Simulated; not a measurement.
# AlSiHS+ (quartet): correlated methods under varied settings

What do other methods and options give for AlSiHS+ (quartet) at this geometry, and how long do they take?

The runs use an electronic-structure code, Gaussian basis; the settings change from run to run.

20 further runs of the same task are left out: 7 that didn't finish, 13 set aside as unsound or not needed. Runs told in other sessions of the task aren't counted.

## (1) The geometry

The geometry is a PBE0/def2-TZVP stationary point (not a proven minimum) of the parent state, kept for this charge and spin.

4 atoms, charge 1, spin multiplicity 4.

Atoms are counted from 1 here; the program's logs count them from 0.

Bond lengths: S1–Al2 2.199 Å, S1–H4 1.347 Å, Al2–Si3 2.346 Å. Angles: Al2–S1–H4 91.0°, S1–Al2–Si3 178.7°.

## (2) MRCISD+Q(5,5)/STO-3G

in.yaml

```yaml
crystal:
  periodic: [false, false, false]
  atoms:
    - {symbol: S, position_ang: [-0.000005, -0.373242, 1.669500]}
    - {symbol: Al, position_ang: [0.000013, -0.307465, -0.528629]}
    - {symbol: Si, position_ang: [-0.000005, -0.291203, -2.875005]}
    - {symbol: H, position_ang: [-0.000003, 0.971910, 1.734134]}
basis:
  gaussian: {orbitals: STO-3G}
total_charge: 1
magnetization: {spin_polarized: false, initial_magnetization: 3}
correlation: {method: fic_mrcisd_q, electrons: outside_noble_gas, active_space: {window: {electrons: 5, orbitals: 5}}}
accuracy: high
scf: {lower_state_search: off}
```

Launch:

```
> dft run in.yaml --threads 1 --pin off --events-out ev --progress --plain --max-ram 2393MiB
```

The log of the run, cut to the lines that bear on the results:

```text
Functional definition: HF
  name "HF"
  cite "Fock, Z. Phys. 61, 126 (1930) doi:10.1007/BF01340294"
  parent pbe
[...]
488 factors; integrals over basis functions are off by at most 2.1e-8 eV
[...]
mean field -24984.04851943 eV, -918.1468482928 hartree, gradient 8.3e-8 eV, S^2 3.750000; 0 other end points of the search recorded, 0 dependent functions left out
reference -24984.04851943 eV, -918.1468482928 hartree; 23, 20 occupied and 5, 8 virtual orbitals, 488 factors
state -24984.47211475 eV, -918.1624151335 hartree
contracted CI cycle   1: correlation 0.00000000 eV, 0.0000000000 hartree, residual 7.46e0 eV
contracted CI cycle   2: correlation -1.66699832 eV, -0.0612610583 hartree, residual 2.02e0 eV
contracted CI cycle   3: correlation -1.82637529 eV, -0.0671180539 hartree, residual 7.55e-1 eV
contracted CI cycle   4: correlation -1.84899100 eV, -0.0679491658 hartree, residual 3.31e-1 eV
contracted CI cycle   5: correlation -1.85299641 eV, -0.0680963619 hartree, residual 1.17e-1 eV
contracted CI cycle   6: correlation -1.85356405 eV, -0.0681172225 hartree, residual 4.99e-2 eV
contracted CI cycle   7: correlation -1.85366062 eV, -0.0681207714 hartree, residual 1.92e-2 eV
contracted CI cycle   8: correlation -1.85367328 eV, -0.0681212367 hartree, residual 6.76e-3 eV
contracted CI cycle   9: correlation -1.85367496 eV, -0.0681212984 hartree, residual 2.68e-3 eV
contracted CI cycle  10: correlation -1.85367523 eV, -0.0681213081 hartree, residual 9.76e-4 eV
contracted CI cycle  11: correlation -1.85367526 eV, -0.0681213093 hartree, residual 3.80e-4 eV
contracted CI cycle  12: correlation -1.85367526 eV, -0.0681213095 hartree, residual 1.59e-4 eV
contracted CI cycle  13: correlation -1.85367527 eV, -0.0681213095 hartree, residual 7.30e-5 eV
contracted CI cycle  14: correlation -1.85367527 eV, -0.0681213095 hartree, residual 2.95e-5 eV
contracted CI cycle  15: correlation -1.85367527 eV, -0.0681213095 hartree, residual 9.86e-6 eV
contracted CI cycle  16: correlation -1.85367527 eV, -0.0681213095 hartree, residual 3.23e-6 eV
contracted CI cycle  17: correlation -1.85367527 eV, -0.0681213095 hartree, residual 1.11e-6 eV
state -24984.47211475 eV, -918.1624151335 hartree; corrected -24986.48454557 eV, -918.2363706023 hartree
Total energy: -24986.48454557 eV, -918.2363706023 hartree
Checks for a lower state left out: stability, starts, cluster_reference, orbital_swaps, neighbouring_geometries, increment
```

Wall time 0.81 s (1 thread of Arm Neoverse V1, shared host).

From the report: 25 determinants; active occupations 1.96, 1.00, 1.00, 1.00, 0.04.

## (3) CCSD on UHF/def2-SVP

in.yaml

```yaml
crystal:
  periodic: [false, false, false]
  atoms:
    - {symbol: S, position_ang: [-0.000005, -0.373242, 1.669500]}
    - {symbol: Al, position_ang: [0.000013, -0.307465, -0.528629]}
    - {symbol: Si, position_ang: [-0.000005, -0.291203, -2.875005]}
    - {symbol: H, position_ang: [-0.000003, 0.971910, 1.734134]}
basis:
  gaussian: {orbitals: def2-SVP}
total_charge: 1
magnetization: {spin_polarized: true, initial_magnetization: 3}
correlation: {method: ccsd, electrons: outside_noble_gas}
scf: {omitted_lower_state_checks: [cluster_reference]}
output: {forces: true}
```

Launched as before.

The log of the run, cut to the lines that bear on the results:

```text
Functional definition: HF
  name "HF"
  cite "Fock, Z. Phys. 61, 126 (1930) doi:10.1007/BF01340294"
  parent pbe
[...]
537 factors; integrals over basis functions are off by at most 1.1e-3 eV
[...]
mean field -25262.32946283 eV, -928.3734843370 hartree, gradient 7.6e-6 eV, S^2 3.758635; 2 other end points of the search recorded, 0 dependent functions left out
15 core orbitals not correlated: weight in the atoms' cores, before any rotation towards them, 1.000 or more for the frozen orbitals, at most 0.000 for the correlated occupied ones
reference -25262.32946283 eV, -928.3734843370 hartree; 8, 5 occupied and 36, 39 virtual orbitals, 537 factors
second order -5.79153249 eV of doubles, -0.00000000 eV of singles
cycle   1  -6.44151603 eV  change   -6.5e-1 eV  update   8.5e-2
[...]
cycle  15  -6.79242195 eV  change    4.6e-7 eV  update   6.3e-7
[...]
Total energy: -25269.12188478 eV, -928.6231012397 hartree
Atom 0 at    -0.000005    -0.373242     1.669500 Å, force     0.000013    -0.121766    -1.012585 eV/Å
Atom 1 at     0.000013    -0.307465    -0.528629 Å, force    -0.000023    -0.044126     0.462603 eV/Å
Atom 2 at    -0.000005    -0.291203    -2.875005 Å, force     0.000009    -0.002062     0.516992 eV/Å
Atom 3 at    -0.000003     0.971910     1.734134 Å, force     0.000000     0.167954     0.032990 eV/Å
Dipole moment:     0.000009     0.201605    -0.543571 e Å
Checks for a lower state left out: cluster_reference
```

Wall time 5.5 s (1 thread of Arm Neoverse V1, shared host).

From the report: ⟨S²⟩ of the determinant 3.759 (pure quartet: 3.75); correlation -6.7924 eV; T1 0.032; largest double amplitude 0.04.

## (4) BCCD/STO-3G

in.yaml

```yaml
crystal:
  periodic: [false, false, false]
  atoms:
    - {symbol: S, position_ang: [-0.000005, -0.373242, 1.669500]}
    - {symbol: Al, position_ang: [0.000013, -0.307465, -0.528629]}
    - {symbol: Si, position_ang: [-0.000005, -0.291203, -2.875005]}
    - {symbol: H, position_ang: [-0.000003, 0.971910, 1.734134]}
basis:
  gaussian: {orbitals: STO-3G}
total_charge: 1
magnetization: {spin_polarized: false, initial_magnetization: 3}
hamiltonian: {xc: {name: B3LYP}}
correlation: {method: bccd, electrons: outside_noble_gas, diis_vectors: 2}
accuracy: high
output: {forces: true}
```

Same command.

The log of the run, cut to the lines that bear on the results:

```text
Functional definition: B3LYP
  name "B3LYP"
  cite "Stephens, Devlin, Chabalowski & Frisch, J. Phys. Chem. 98, 11623 (1994) doi:10.1021/j100096a001"
  cite "Becke, Phys. Rev. A 38, 3098 (1988) doi:10.1103/PhysRevA.38.3098"
  cite "Lee, Yang & Parr, Phys. Rev. B 37, 785 (1988) doi:10.1103/PhysRevB.37.785"
  cite "Vosko, Wilk & Nusair, Can. J. Phys. 58, 1200 (1980) doi:10.1139/p80-159"
[...]
488 factors; integrals over basis functions are off by at most 2.1e-8 eV
[...]
mean field -25026.56118872 eV, -919.7091600729 hartree, gradient 1.8e-8 eV, S^2 3.750000; 3 other end points of the search recorded, 0 dependent functions left out
[...]
15 core orbitals not correlated: weight in the atoms' cores, before any rotation towards them, 0.999 or more for the frozen orbitals, at most 0.000 for the correlated occupied ones
reference -24983.19059092 eV, -918.1153200014 hartree; 8, 5 occupied and 5, 8 virtual orbitals, 488 factors
second order -2.21606749 eV of doubles, -0.38869058 eV of singles
cycle   1  -2.72413055 eV  change   -1.3e-1 eV  update   1.2e-1
[...]
cycle  37  -3.00294602 eV  change   1.9e-10 eV  update   1.5e-9
[...]
Total energy: -24986.19353694 eV, -918.2256762323 hartree
Atom 0 at    -0.000005    -0.373242     1.669500 Å, force     0.000017    -0.723452    -1.654719 eV/Å
Atom 1 at     0.000013    -0.307465    -0.528629 Å, force    -0.000040    -0.018901    -0.548385 eV/Å
Atom 2 at    -0.000005    -0.291203    -2.875005 Å, force     0.000022    -0.033489     2.124555 eV/Å
Atom 3 at    -0.000003     0.971910     1.734134 Å, force     0.000002     0.775842     0.078549 eV/Å
Dipole moment:     0.000009     0.154496    -0.614920 e Å
```

Wall time 10 s (1 thread of Arm Neoverse V1, shared host).

From the report: correlation -3.0029 eV; largest double amplitude 0.10.

## (5) CCSD(T) on UHF/cc-pVDZ

in.yaml

```yaml
crystal:
  periodic: [false, false, false]
  atoms:
    - {symbol: S, position_ang: [-0.000005, -0.373242, 1.669500]}
    - {symbol: Al, position_ang: [0.000013, -0.307465, -0.528629]}
    - {symbol: Si, position_ang: [-0.000005, -0.291203, -2.875005]}
    - {symbol: H, position_ang: [-0.000003, 0.971910, 1.734134]}
basis:
  gaussian: {orbitals: cc-pVDZ}
total_charge: 1
magnetization: {spin_polarized: true, initial_magnetization: 3}
correlation: {method: ccsd_t, electrons: outside_noble_gas, diis_vectors: 2}
scf: {lower_state_search: light}
```

Same command.

The log of the run, cut to the lines that bear on the results:

```text
Functional definition: HF
  name "HF"
  cite "Fock, Z. Phys. 61, 126 (1930) doi:10.1007/BF01340294"
  parent pbe
[...]
605 factors; integrals over basis functions are off by at most 8.2e-4 eV
[...]
mean field -25270.60099470 eV, -928.6774575267 hartree, gradient 3.8e-6 eV, S^2 3.758889; 4 other end points of the search recorded, 0 dependent functions left out
determinant -25270.60099470 eV, -928.6774575267 hartree, with singles and doubles -25277.51720354 eV, -928.9316235136 hartree
determinant -25268.61034432 eV, -928.6043024744 hartree, with singles and doubles -25275.68004464 eV, -928.8641091693 hartree
determinant -25267.49365507 eV, -928.5632649014 hartree, with singles and doubles -25274.33810898 eV, -928.8147939435 hartree
determinant -25267.28001825 eV, -928.5554138933 hartree, with singles and doubles -25274.36417778 eV, -928.8157519540 hartree
15 core orbitals not correlated: weight in the atoms' cores, before any rotation towards them, 1.000 or more for the frozen orbitals, at most 0.000 for the correlated occupied ones
reference -25270.60099470 eV, -928.6774575267 hartree; 8, 5 occupied and 36, 39 virtual orbitals, 605 factors
second order -5.90861455 eV of doubles, -0.00000000 eV of singles
cycle   1  -6.91716790 eV  change   -9.6e-4 eV  update   1.9e-3
[...]
cycle   9  -6.91845720 eV  change   -2.8e-8 eV  update   8.6e-6
perturbative correction -0.27098962 eV, -0.0099586849 hartree
Total energy: -25277.79044152 eV, -928.9416648243 hartree
```

It took 8.5 s on 1 thread of Arm Neoverse V1, shared host.

From the report: ⟨S²⟩ of the determinant 3.759 (pure quartet: 3.75); correlation -7.1894 eV; T1 0.032; largest double amplitude 0.05.

## (6) BCCD(T) on ROHF/cc-pVDZ

in.yaml, as its differences from that of step 5:

```diff
@@ -10,4 +10,5 @@
 total_charge: 1
-magnetization: {spin_polarized: true, initial_magnetization: 3}
-correlation: {method: ccsd_t, electrons: outside_noble_gas, diis_vectors: 2}
-scf: {lower_state_search: light}
+magnetization: {spin_polarized: false, initial_magnetization: 3}
+correlation: {method: bccd_t, electrons: outside_noble_gas}
+accuracy: high
+output: {forces: true}
```

Same command.

The log of the run, cut to the lines that bear on the results:

```text
Functional definition: HF
  name "HF"
  cite "Fock, Z. Phys. 61, 126 (1930) doi:10.1007/BF01340294"
  parent pbe
[...]
1222 factors; integrals over basis functions are off by at most 3.5e-9 eV
[...]
mean field -25270.55625068 eV, -928.6758132143 hartree, gradient 7.4e-8 eV, S^2 3.750000; 7 other end points of the search recorded, 0 dependent functions left out
[...]
determinant -25270.55625068 eV, -928.6758132143 hartree, with singles and doubles -25277.51621566 eV, -928.9315872096 hartree
determinant -25268.35645622 eV, -928.5949722590 hartree, with singles and doubles -25275.68243934 eV, -928.8641971730 hartree
determinant -25267.35217844 eV, -928.5580657312 hartree, with singles and doubles -25274.31517853 eV, -928.8139512648 hartree
determinant -25267.20014672 eV, -928.5524786685 hartree, with singles and doubles -25274.19186724 eV, -928.8094196586 hartree
[...]
15 core orbitals not correlated: weight in the atoms' cores, before any rotation towards them, 1.000 or more for the frozen orbitals, at most 0.000 for the correlated occupied ones
reference -25270.55625068 eV, -928.6758132143 hartree; 8, 5 occupied and 36, 39 virtual orbitals, 1222 factors
second order -5.93802138 eV of doubles, -0.02178673 eV of singles
cycle   1  -6.95538283 eV  change    4.6e-3 eV  update   1.4e-2
[...]
cycle  24  -6.95174326 eV  change  -2.5e-10 eV  update  6.5e-10
perturbative correction -0.28427905 eV, -0.0104470624 hartree
[...]
Total energy: -25277.79227299 eV, -928.9417321295 hartree
Atom 0 at    -0.000005    -0.373242     1.669500 Å, force     0.000010    -0.456992    -0.505146 eV/Å
Atom 1 at     0.000013    -0.307465    -0.528629 Å, force    -0.000019     0.005252     0.370163 eV/Å
Atom 2 at    -0.000005    -0.291203    -2.875005 Å, force     0.000008    -0.007386     0.122098 eV/Å
Atom 3 at    -0.000003     0.971910     1.734134 Å, force     0.000001     0.459126     0.012884 eV/Å
Dipole moment:     0.000007     0.187869    -0.540651 e Å
```

It took 40 s on 1 thread of Arm Neoverse V1, shared host; peak memory 0.46 GiB.

From the report: correlation -7.2360 eV; largest double amplitude 0.05.

## (7) All runs side by side

Where basis and cores are those of an earlier UCCSDT(Q)/cc-pVDZ run (-25277.8638 eV), and the records show the same count of frozen orbitals and kind of state, the miss against it is given; a blank cell means that this couldn't be shown.

| level | correlated | functions | energy (eV) | from UCCSDT(Q) (meV) | time |
| --- | --- | --- | --- | --- | --- |
| MRCISD+Q(5,5)/STO-3G | outside noble gas | 28 | -24986.4845 |  | 0.81 s |
| CCSD on UHF/def2-SVP | outside noble gas | 59 | -25269.1219 |  | 5.5 s |
| BCCD/STO-3G (on B3LYP orbitals) | outside noble gas | 28 | -24986.1935 |  | 10 s |
| CCSD(T) on UHF/cc-pVDZ | outside noble gas | 59 | -25277.7904 | 73.3 | 8.5 s |
| BCCD(T) on ROHF/cc-pVDZ | outside noble gas | 59 | -25277.7923 | 71.5 | 40 s |

## (8) Results

| quantity | value |
| --- | --- |
| runs | 5 |
| quickest | MRCISD+Q(5,5)/STO-3G, 0.81 s |
| slowest | BCCD(T) on ROHF/cc-pVDZ, 40 s |

In words: Total energies in different bases, with other cores or another treatment of relativity can't be set against each other. BCCD(T) on ROHF/cc-pVDZ took 49 times as long as MRCISD+Q(5,5)/STO-3G; the jobs differ in more than the method. Among the correlated runs with a miss given, it spans +72 to +73 meV.
